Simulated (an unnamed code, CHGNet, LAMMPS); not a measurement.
## How well does each level of theory give the equilibrium lattice constant a of rock-salt BaO?

Reference value: 5.54 Å (measured, 300 K, not corrected to a static lattice; as tabulated in Santana et al. (2016), arXiv:1608.06321).

```
level (code)                                value (Å)  difference (%)
------------------------------------------  ---------  --------------
ionic model bush1994 (shell model, LAMMPS)      5.495           -0.81
CHGNet 0.3.0                                    5.622           +1.48
LDA (unnamed code)                                    5.434           -1.91
PBE (unnamed code)                                    5.574           +0.61
PBE-D3(BJ) (unnamed code)                             5.529           -0.20
```

Leaving aside ionic model bush1994 (such potentials are often fitted to it): The reference is not for a static lattice or low temperature, so close values are not ranked against it. Off by more than 1.25 %, or 1.75 % on the side where a correction would as a rule narrow the miss (bounds picked here): LDA (-1.91 %), CHGNet 0.3.0 (+1.48 %).

The measured value isn't corrected to a static lattice, so vibrations enter the comparison. A static lattice is as a rule a little smaller than the measured one.  Cutoffs differ between the levels. The unnamed code's density-functional and Hartree–Fock values are scalar-relativistic unless marked +SOC, with PAW data made under PBE.

Empirical potentials (ionic model bush1994) are fitted to chosen data: where that held the value shown, agreement is built in, and what lay outside the fit can be far off. Machine-learned potentials (CHGNet 0.3.0) are trained on DFT data: a solid inside that data is no test of them.

Differences are worked out from the printed values.

The unnamed code is a program for electronic structure.
